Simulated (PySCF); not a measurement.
Molecule: `O=[PH3]`, H$_{3}$OP.

Atom-mapped SMILES (the numbers label the heavy atoms): `[O:1]=[PH3:2]`. Each H is labelled by its parent atom.

Spin–spin couplings on one PBE0-D3(BJ)/def2-SVP geometry, PySCF, gas phase, non-relativistic, equivalent pairs averaged; isotopes 31P, 1H; basis pcJ-1.

Reference values (Hz): 1J(P2,H(P2)) = 445.1 (SOPPA(CCSD)/dyall.aae4z+; gas (equilibrium); Rusakov and Rusakova, Molecules 2022, 27, 6145).

How do the couplings (Hz) change with the functional? Times are CPU seconds on shared hosts with different chips, so compare them loosely.

Answers


| functional | functions | 1J(P2,H(P2)) | abs. error | core-s |
| --- | --- | --- | --- | --- |
| HF | 88 | 577.2 | 132.2 | 1.1 |
| LDA | 88 | 360.3 | 84.7 | 2 |
| PBE | 88 | 396.5 | 48.6 | 2.9 |
| KT2 | 88 | 451.7 | 6.6 | 3.1 |
| B3LYP | 88 | 456.3 | 11.2 | 2.6 |
| PBE0 | 88 | 426.2 | 18.9 | 2.7 |
| B97-2 | 88 | 435.5 | 9.5 | 2.6 |
| BHandHLYP | 88 | 499.7 | 54.6 | 2.9 |
| CAM-B3LYP | 88 | 455.5 | 10.4 | 3.4 |

Errors compare magnitudes, without vibrational corrections. Closest: KT2; furthest: HF.

Hardware for the timed runs behind this: one thread of Arm Neoverse V1 (where recorded). Some machines were shared with other jobs.
